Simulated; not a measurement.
Zinc-blende HgSe was calculated with r²SCANh (plane waves, PAW).

Run with plane-wave cutoff 520 eV, 8×8×8 k mesh, Fermi–Dirac smearing 0.01 eV, scalar-relativistic PAW data made under PBE.

Equation-of-state points:

| V (Å³/atom) | E − E_lowest (meV/atom) | P (GPa) |
|---|---|---|
| 27.809 | 12.70 | 3.04 |
| 28.541 | 2.65 | 1.40 |
| 28.984 | 0.00 | 0.52 |
| 30.004 | 2.42 | -1.23 |
| 30.736 | 10.47 | -2.28 |

Question: Estimate the bulk modulus and its pressure derivative from these points.

Answer: V0 = 29.269 Å³/atom, B0 = 52.4 GPa, B′ = 4.9 (fit to the energies at full precision).

Measured, for comparison: bulk modulus 50 GPa (temperature not stated, not corrected to a static lattice, our sources range from 48.5 to 51.6; as tabulated in Toher et al. (2017), arXiv:1611.05714); equilibrium volume per atom 28.16 Å³/atom (293 K, not corrected to a static lattice; as tabulated in Cardona et al. (2009), arXiv:0908.2634). Computed (rounded) less measured: bulk modulus +5 % (+2 % to +8 % over the range), equilibrium volume per atom +3.9 %. A static lattice is as a rule a little smaller and stiffer than an uncorrected measurement, which narrows the difference in the bulk modulus and would widen misses of the other sign.

Spin–orbit coupling is not included; it can open a gap where bands touch, and shift volumes and moduli.

The program is a code for electronic structure.
